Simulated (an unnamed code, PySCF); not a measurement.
Molecule: pyrrole, C4H5N, charge 0, multiplicity 1. SMILES: c1c[nH]cc1
Coordinates optimised at B3LYP-D3(BJ)/def2-TZVP (unnamed code):
```
N
H 1 1.0036
C 1 1.3709 2 125.06
C 1 1.3709 2 125.06 3 180.00
C 4 1.3739 1 107.64 2 -180.00
C 3 1.3739 1 107.64 2 180.00
H 3 1.0761 1 121.31 2 0.00
H 4 1.0761 1 121.31 2 0.00
H 5 1.0770 4 125.75 8 0.00
H 6 1.0770 3 125.75 7 0.00
```

B3LYP/6-31G* beside other levels, property by property. Terms: valence correlation only; non-relativistic; atomisation electronic, to ground-state atoms; open shells spin-unrestricted; no dispersion term unless named; six Cartesian d functions in 6-31G* and its kin unless marked 5d; no spin-orbit coupling. CBS marks a two-point X^-3 extrapolation of the correlation energy; Hartree-Fock from the larger set. The bracket is a focal-point correction in the basis named. Ab initio and DFT rows: single points at B3LYP-D3(BJ) geometries (unnamed code), with unscaled harmonic terms from B3LYP/6-31G* at its own minima, enthalpies of formation by atomisation with measured atoms.

Measured values: G2/97 table in ASE (Curtiss et al.); NIST CCCBDB, as tabulated in the package chemicals; they hold spin-orbit and core effects, anharmonicity. For c1cc[nH]c1 (enthalpy of formation at 298 K) the tabulated value and RI-MP2/CBS(cc-pVTZ,cc-pVQZ)+[CCSD(T)-MP2]/cc-pVTZ (unnamed code) part by 3.6 kcal/mol: pyrrole is a rigid closed-shell ring, so another conformer is no explanation. Core correlation, left out here, would raise the computed atomisation energy and close part of the gap; basis-set limits and the table's own uncertainty may add to it. Coupled cluster (unnamed code) is a level with limits of its own, used here on species with T1 under 0.025 (0.045 for open shells) and stable references: RI-MP2/CBS(cc-pVTZ,cc-pVQZ)+[CCSD(T)-MP2]/cc-pVTZ.

| property | B3LYP/6-31G* (unnamed code) | PBE/6-31G* (unnamed code) | BP86/def2-SVP (PySCF) | B3LYP/STO-3G (unnamed code) | to compare with |
|---|---|---|---|---|---|
| enthalpy of formation at 298 K (kcal/mol) | 35.0 | -10.0 | -24.4 | -96.7 | 25.9 measured |
| atomisation energy (kcal/mol) | 1063.5 | 1108.4 | 1122.8 | 1195.1 | 1069.0 coupled cluster |
| size of the dipole moment (D) | 1.91 | 1.94 | 2.01 | 1.99 | 1.84 measured |

As the rows show:
- enthalpy of formation at 298 K: B3LYP/6-31G* lies 9.1 kcal/mol above the measured value.
- atomisation energy: B3LYP/6-31G* lies 5.5 kcal/mol below coupled cluster.
- size of the dipole moment: B3LYP/6-31G* lies 0.07 D above the measured value.

The properties are those with a value to compare with, at most eight drawn at random. No case is left out for the size of its miss. Left out are saddle points of the reference geometry, anions that the best level run finds unbound, excited spin states, species near biochemistry, cases with under five habitual levels, runs that failed or whose electronic state is in doubt, and table entries that another table contradicts.
